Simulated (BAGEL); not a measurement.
**CH3Cl (chloromethane): B3LYP/def2-TZVPP (density fitting with qzvpp-jkfit)**

What is the energy change on altering one bond length of CH3Cl (chloromethane) at B3LYP/def2-TZVPP (density fitting with qzvpp-jkfit)? 

The calculation is run with BAGEL 1.2.2.

16 further runs of the same task are left out: 1 that didn't finish, 15 set aside as unsound or not needed.

**What was measured.**

From NIST CCCBDB, for the gas: dipole moment 1.87 D.

The runs below are set against these values where they give the same quantity.

### 1 The molecule

CH3Cl has 5 atoms, charge 0, and is taken as a singlet. As SMILES, `CCl`. Geometry: relaxed at PBE0-D4/def2-TZVP.

Bond lengths: C1–Cl2 1.773 Å, C1–H3 1.087 Å, C1–H4 1.088 Å, C1–H5 1.088 Å. Angles: Cl2–C1–H3 108.7°, Cl2–C1–H4 108.7°, Cl2–C1–H5 108.6°, H3–C1–H4 110.3°, H3–C1–H5 110.3°, H4–C1–H5 110.3°.

### 2 The energy at B3LYP/def2-TZVPP (density fitting with qzvpp-jkfit)

Contents of calc.json:

```json
{ "bagel" : [

{
  "title" : "molecule",
  "basis" : "tzvpp",
  "df_basis" : "qzvpp-jkfit",
  "angstrom" : true,
  "geometry" : [
    { "atom" : "C", "xyz" : [      -0.120900,       0.010000,       0.051300 ] },
    { "atom" : "Cl", "xyz" : [       1.469400,      -0.290800,      -0.672500 ] },
    { "atom" : "H", "xyz" : [      -0.284800,      -0.715400,       0.844700 ] },
    { "atom" : "H", "xyz" : [      -0.880000,      -0.097100,      -0.720100 ] },
    { "atom" : "H", "xyz" : [      -0.133800,       1.019700,       0.455100 ] }
  ]
},

{
  "title" : "ks",
  "xc_func" : "b3lyp"
},

{
  "title" : "print",
  "file" : "orbitals.molden",
  "orbitals" : true
}

]}
```

Started as:

```bash
$ BAGEL_NUM_THREADS=1 BAGEL calc.json > calc.out
```

What it wrote:

```text
* using 1 threads per process

  ===============================================================
  ===============================================================

  *** Geometry ***

  { "atom" : "C", "xyz" : [     -0.228468,      0.018897,      0.096943 ] },
  { "atom" : "Cl", "xyz" : [      2.776764,     -0.549532,     -1.270841 ] },
  { "atom" : "H", "xyz" : [     -0.538194,     -1.351910,      1.596252 ] },
  { "atom" : "H", "xyz" : [     -1.662959,     -0.183492,     -1.360792 ] },
  { "atom" : "H", "xyz" : [     -0.252845,      1.926954,      0.860014 ] },

  Number of auxiliary basis functions:      257

  Since a DF basis is specified, we compute 2- and 3-index integrals:
    o Being stored without compression. Storage requirement is 0.027 GB

  Number of basis functions:      115
  Number of electrons      :       26

    * METHOD: MOLECULE                             0.08

  *** Kohn-Sham DFT ***

    * Removing 7370 points whose weight is below 1.00e-10
    * Grid points: 67160

  === Nuclear Repulsion ===
    51.5382871537

       - DIIS with orbital gradients will be used.

  === KS iteration (b3lyp / tzvpp) ===
      0       -359.07529724          0.36708665           0.21
      1       -307.85842296          0.23087633           0.20
      2       -319.78935788          0.40906742           0.21
      3       -442.06346961          0.26223569           0.21
      4       -460.43108237          0.21786054           0.21
      5       -468.81691523          0.20290222           0.21
      6       -470.31697317          0.20869652           0.21
      7       -476.00901696          0.18104395           0.21
      8       -498.66725012          0.06141258           0.20
      9       -499.84814411          0.03013647           0.21
     10       -500.12127621          0.01119695           0.21
     11       -500.15730038          0.00169517           0.21
     12       -500.15861837          0.00037843           0.21
     13       -500.15867636          0.00005762           0.20
     14       -500.15867794          0.00000902           0.20
     15       -500.15867797          0.00000140           0.20
     16       -500.15867797          0.00000027           0.20
     17       -500.15867797          0.00000008           0.20
     18       -500.15867797          0.00000002           0.20
     19       -500.15867797          0.00000000           0.20
    * SCF iteration converged.

    * Permanent dipole moment:
           (    0.662434,    -0.125322,    -0.301481) a.u.

    * METHOD: KS                                   4.36

    * METHOD: PRINT                                0.02

  ===============================================================
```

Run time: 4.8 s. Hardware: 1 thread of Arm Neoverse V2, shared host; peak memory 0.36 GiB.

### 3 The distorted shape

Contents of calc.json:

```json
{ "bagel" : [

{
  "title" : "molecule",
  "basis" : "tzvpp",
  "df_basis" : "qzvpp-jkfit",
  "angstrom" : true,
  "geometry" : [
    { "atom" : "C", "xyz" : [      -0.038947,       0.372715,      -0.345416 ] },
    { "atom" : "Cl", "xyz" : [       1.551353,       0.071915,      -1.069216 ] },
    { "atom" : "H", "xyz" : [      -0.284800,      -0.715400,       0.844700 ] },
    { "atom" : "H", "xyz" : [      -0.798047,       0.265615,      -1.116816 ] },
    { "atom" : "H", "xyz" : [      -0.051847,       1.382415,       0.058384 ] }
  ]
},

{
  "title" : "ks",
  "xc_func" : "b3lyp"
},

{
  "title" : "print",
  "file" : "orbitals.molden",
  "orbitals" : true
}

]}
```

Started as:

```bash
$ BAGEL_NUM_THREADS=1 BAGEL calc.json > calc.out
```

What it wrote:

```text
* using 1 threads per process

  ===============================================================
  ===============================================================

  *** Geometry ***

  { "atom" : "C", "xyz" : [     -0.073599,      0.704329,     -0.652742 ] },
  { "atom" : "Cl", "xyz" : [      2.931632,      0.135900,     -2.020525 ] },
  { "atom" : "H", "xyz" : [     -0.538194,     -1.351910,      1.596252 ] },
  { "atom" : "H", "xyz" : [     -1.508090,      0.501940,     -2.110476 ] },
  { "atom" : "H", "xyz" : [     -0.097977,      2.612386,      0.110330 ] },

  Number of auxiliary basis functions:      257

  Since a DF basis is specified, we compute 2- and 3-index integrals:
    o Being stored without compression. Storage requirement is 0.027 GB

  Number of basis functions:      115
  Number of electrons      :       26

    * METHOD: MOLECULE                             0.09

  *** Kohn-Sham DFT ***

    * Removing 6778 points whose weight is below 1.00e-10
    * Grid points: 67752

  === Nuclear Repulsion ===
    49.8780943074

       - DIIS with orbital gradients will be used.

  === KS iteration (b3lyp / tzvpp) ===
      0       -359.59594487          0.36646389           0.21
      1       -310.88120712          0.20988601           0.21
      2       -320.50307310          0.40918267           0.20
      3       -435.75973096          0.27845787           0.20
      4       -451.41297005          0.24088419           0.20
      5       -456.96921099          0.22956190           0.20
      6       -460.60641807          0.22317499           0.20
      7       -411.09994016          0.28643387           0.21
      8       -498.60372216          0.04137965           0.21
      9       -499.45416737          0.03186529           0.21
     10       -500.04347232          0.00800052           0.21
     11       -500.07692238          0.00369736           0.20
     12       -500.08364648          0.00059598           0.21
     13       -500.08386028          0.00024264           0.21
     14       -500.08387907          0.00006868           0.21
     15       -500.08388052          0.00002136           0.20
     16       -500.08388070          0.00000257           0.20
     17       -500.08388070          0.00000031           0.21
     18       -500.08388070          0.00000009           0.22
     19       -500.08388070          0.00000002           0.21
     20       -500.08388070          0.00000002           0.21
     21       -500.08388070          0.00000001           0.21
     22       -500.08388070          0.00000000           0.21
    * SCF iteration converged.

    * Permanent dipole moment:
           (    0.534063,    -0.223961,    -0.126244) a.u.

    * METHOD: KS                                   5.03

    * METHOD: PRINT                                0.02

  ===============================================================
```

Wall time 5.4 s (1 thread of Arm Neoverse V2, shared host); peak memory 0.36 GiB.

### 4 Outcome

At B3LYP/def2-TZVPP (density fitting with qzvpp-jkfit):

| quantity | value |
| --- | --- |
| first shape: total energy | -500.15868 Eh |
| first shape: dipole moment | 1.88 D |
| first shape: HOMO energy | -8.16 eV |
| first shape: LUMO energy | 0.51 eV |
| first shape: HOMO–LUMO gap | 8.66 eV |
| distorted shape: total energy | -500.08388 Eh |
| distorted shape: dipole moment | 1.51 D |
| distorted shape: HOMO energy | -7.94 eV |
| distorted shape: LUMO energy | -1.12 eV |
| distorted shape: HOMO–LUMO gap | 6.82 eV |
| energy change with the C1–H3 bond stretched from 1.087 to 1.631 Å | 2.035 eV |

What this shows: With the C1–H3 bond stretched from 1.087 to 1.631 Å the energy rises by 2.04 eV (47 kcal/mol). The first shape isn't relaxed at this level, so the change isn't measured from a minimum. The measured dipole moment is 1.87 D (NIST CCCBDB); the computed value is within 0.01 D.
